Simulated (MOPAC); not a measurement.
MOPAC input (PM7):

```
PM7 FORCE THERMO(298,298) PRECISE LET CHARGE=-1 GEO-OK AUX(PRECISION=9) THREADS=1
C6H5

C     0.00623318 1    1.46042512 1    0.01426831 1
C     1.19969952 1    0.75021227 1    0.01291963 1
C     1.20404037 1   -0.64469964 1   -0.00066052 1
C    -0.00574516 1   -1.34536544 1   -0.01314420 1
C    -1.20950086 1   -0.63428728 1   -0.01183516 1
C    -1.19325815 1    0.76053244 1    0.00184026 1
H     2.13576717 1    1.29272116 1    0.02258246 1
H     2.13766886 1   -1.19223401 1   -0.00163705 1
H    -0.01034635 1   -2.42348236 1   -0.02367737 1
H    -2.14776701 1   -1.17374731 1   -0.02147852 1
H    -2.12465437 1    1.31109857 1    0.00285678 1
```

Output:

```
 *******************************************************************************
 **                                                                           **
 **                              MOPAC v23.2.5                                **
 **                                                                           **
 *******************************************************************************
 ** MOPAC's Digital Object Identifier: https://doi.org/10.5281/zenodo.6511958 **
 **                                                                           **
 ** Please cite the open-source release paper for use of this MOPAC version:  **
 ** J. E. Moussa and J. J. P. Stewart (2026)                                  **
 ** MOPAC: An open-source semiempirical molecular orbital program             **
 ** J. Open Source Softw., 11(119), 8025, https://doi.org/10.21105/joss.08025 **
 *******************************************************************************

                              PM7 CALCULATION RESULTS

 *******************************************************************************
 *  PM7        - The PM7 Hamiltonian to be used
 *  GEO-OK     - OVERRIDE INTERATOMIC DISTANCE AND OTHER SAFETY CHECKS
 *
 *
 *
 *                 CHARGE ON SYSTEM = -1
 *
 *
 *
 *  LET        - OVERRIDE SOME SAFETY CHECKS
 *  PRECISE    - TIGHTER CRITERIA TO BE USED
 *  FORCE      - FORCE CALCULATION SPECIFIED
 *  AUX        - OUTPUT AUXILIARY INFORMATION
 *  THERMO     - THERMODYNAMIC QUANTITIES TO BE CALCULATED
 *******************************************************************************
PM7 FORCE THERMO(298,298) PRECISE LET CHARGE=-1 GEO-OK AUX(PRECISION=9) THREADS=1
 C6H5

   ATOM   CHEMICAL          X               Y               Z
  NUMBER   SYMBOL      (ANGSTROMS)     (ANGSTROMS)     (ANGSTROMS)

     1       C          0.00623318  *   1.46042512  *   0.01426831  *
     2       C          1.19969952  *   0.75021227  *   0.01291963  *
     3       C          1.20404037  *  -0.64469964  *  -0.00066052  *
     4       C         -0.00574516  *  -1.34536544  *  -0.01314420  *
     5       C         -1.20950086  *  -0.63428728  *  -0.01183516  *
     6       C         -1.19325815  *   0.76053244  *   0.00184026  *
     7       H          2.13576717  *   1.29272116  *   0.02258246  *
     8       H          2.13766886  *  -1.19223401  *  -0.00163705  *
     9       H         -0.01034635  *  -2.42348236  *  -0.02367737  *
    10       H         -2.14776701  *  -1.17374731  *  -0.02147852  *
    11       H         -2.12465437  *   1.31109857  *   0.00285678  *

          CARTESIAN COORDINATES

    NO.       ATOM           X           Y           Z

     1         C          0.0062      1.4604      0.0143
     2         C          1.1997      0.7502      0.0129
     3         C          1.2040     -0.6447     -0.0007
     4         C         -0.0057     -1.3454     -0.0131
     5         C         -1.2095     -0.6343     -0.0118
     6         C         -1.1933      0.7605      0.0018
     7         H          2.1358      1.2927      0.0226
[...]
 VIBRATION         23    8A1          ATOM PAIR      ENERGY CONTRIBUTION    RADIAL
 FREQUENCY          2757.56         C  3 -- H  8         +31.3% ( 56.6%)    100.0%
 TRANSITION DIPOLE   0.1987         C  5 -- H 10         +31.3% ( 56.6%)    100.0%
 TRAVEL (Ang.)       0.3227         C  2 -- H  7         +14.5% ( 38.5%)     99.7%
 REDUCED MASS        0.2349         C  6 -- H 11         +14.5% ( 38.5%)     99.7%
 EFFECTIVE MASS      1.3516
 FORCE CONSTANT      1.0523

 VIBRATION         24    8B2          ATOM PAIR      ENERGY CONTRIBUTION    RADIAL
 FREQUENCY          2763.38         C  5 -- H 10         +36.8% ( 61.1%)    100.0%
 TRANSITION DIPOLE   0.1153         C  3 -- H  8         +36.8% ( 61.1%)    100.0%
 TRAVEL (Ang.)       0.2897         C  6 -- H 11         +12.3% ( 35.4%)     99.9%
 REDUCED MASS        0.2907         C  2 -- H  7         +12.3% ( 35.4%)     99.9%
 EFFECTIVE MASS      1.3398
 FORCE CONSTANT      1.3079

 VIBRATION         25    9B2          ATOM PAIR      ENERGY CONTRIBUTION    RADIAL
 FREQUENCY          2771.41         C  2 -- H  7         +36.6% ( 61.1%)    100.0%
 TRANSITION DIPOLE   0.5615         C  6 -- H 11         +36.6% ( 61.1%)    100.0%
 TRAVEL (Ang.)       0.2894         C  3 -- H  8         +12.3% ( 35.3%)     99.8%
 REDUCED MASS        0.2905         C  5 -- H 10         +12.3% ( 35.3%)     99.8%
 EFFECTIVE MASS      1.3743
 FORCE CONSTANT      1.3147

 VIBRATION         26    9A1          ATOM PAIR      ENERGY CONTRIBUTION    RADIAL
 FREQUENCY          2772.05         C  6 -- H 11         +32.8% ( 57.8%)    100.0%
 TRANSITION DIPOLE   0.2197         C  2 -- H  7         +32.8% ( 57.8%)    100.0%
 TRAVEL (Ang.)       0.3152         C  4 -- H  9         +13.8% ( 37.4%)    100.0%
 REDUCED MASS        0.2448         C  5 -- H 10          +9.2% ( 30.6%)     99.6%
 EFFECTIVE MASS      1.3860
 FORCE CONSTANT      1.1083

 VIBRATION         27   10A1          ATOM PAIR      ENERGY CONTRIBUTION    RADIAL
 FREQUENCY          2784.59         C  4 -- H  9         +77.4% ( 88.8%)    100.0%
 TRANSITION DIPOLE   0.4647         C  5 -- H 10          +8.4% ( 29.2%)     99.8%
 TRAVEL (Ang.)       0.2011         C  3 -- H  8          +8.4% ( 29.2%)     99.8%
 REDUCED MASS        0.5985         C  6 -- H 11          +1.7% ( 13.1%)    100.0%
 EFFECTIVE MASS      1.4266
 FORCE CONSTANT      2.7344

      SYMMETRY NUMBER FOR POINT-GROUP C2v =  2

          SYSTEM IS A GROUND STATE

 C6H5

          MOLECULE IS NOT LINEAR

          THERE ARE 27 GENUINE VIBRATIONS IN THIS SYSTEM
          THIS THERMODYNAMICS CALCULATION IS LIMITED TO
          MOLECULES WHICH HAVE NO INTERNAL ROTATIONS

                    CALCULATED THERMODYNAMIC PROPERTIES
                                          *
   TEMP. (K)   PARTITION FUNCTION   H.O.F.    ENTHALPY  HEAT CAPACITY ENTROPY
                                   KCAL/MOL   CAL/MOLE    CAL/K/MOL  CAL/K/MOL

 298.00  VIB.     0.2144D+01                  1077.1955    10.8326     5.1303
         ROT.     0.4257D+05                   888.2803     2.9808    24.1624
         INT.     0.9128D+05                  1965.4758    13.8134    29.2928
         TRA.     0.6546D+27                  1480.4672     4.9680    38.9408
         TOT.                       53.339    3445.9430    18.7814    68.2335

   *: NOTE: HEATS OF FORMATION ARE RELATIVE TO THE
            ELEMENTS IN THEIR STANDARD STATE AT 298K
              (=  Standard Enthalpy of Formation).

            Hvib:  Zero-point energy is not included.
                   frequencies of less than zero cm-1 are not included.
            Hrot = (3/2)RT
            Htra = (3/2)RT + pV = (5/2)RT

            Heat capacity is Cp, not Cv

          For more information, see: HTTP://OpenMOPAC.net/Manual/thermochemistry.html

           FORCE CONSTANT IN CARTESIAN COORDINATES (Millidynes/A)

    ATOM   CHEMICAL       X               Y               Z
   NUMBER   SYMBOL  FORCE CONSTANT  FORCE CONSTANT  FORCE CONSTANT

      1       C        9.478695        6.507794        0.995851
      2       C        9.691786        9.733601        2.237179
      3       C        9.647021       11.346410        2.315219
      4       C       10.936914       10.166403        2.239904
      5       C       10.949145       10.044286        2.315219
      6       C        9.704905        9.720481        2.237179
      7       H        1.696311        3.513105        0.362499
      8       H        4.287087        0.931804        0.376286
      9       H        1.812777        3.459442        0.355453
     10       H        1.750695        3.468196        0.376286
     11       H        4.300168        0.909248        0.362499

 **********************
 *                    *
 * JOB ENDED NORMALLY *
 *                    *
 **********************

 == MOPAC DONE ==
```

The dipole moment of an ion depends on the origin.
